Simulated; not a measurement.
In LDA in a plane-wave PAW code, Te in the trigonal Se type structure (P3_121) relaxes to a = 4.279 Å, c = 5.928 Å.

Electronic character: no gap, with almost no states at the Fermi level (zero-gap or semimetallic).

Measured, for comparison: gap (eV) 0.33 [compiled measured gap; temperature not stated; as given in Manish Kothakonda, Aaron D. Kaplan, Eric B. Isaacs et al., ACS Materials Au (2022), arXiv:2208.02841] against 0.00 (no spin–orbit coupling); V (Å³/atom) 33.30 [static lattice; 0 K; as given in K. Lejaeghere, V. Van Speybroeck, G. Van Oost et al., Critical reviews in solid state and materials sciences (2013), arXiv:1204.2733] against 31.33. The calculation is for a static lattice.

The cell was relaxed with LDA under the symmetry of its start. A crystal of weakly bound chains computed without a dispersion correction: the cell and the soft elastic constants depend strongly on that. Spin–orbit coupling is left out wherever it is not named.

Potentials: the earlier of the program's two PAW sets. The files were generated under PBE; for other functionals the program regenerates the frozen cores, and for LDA and PBEsol the local potential too.
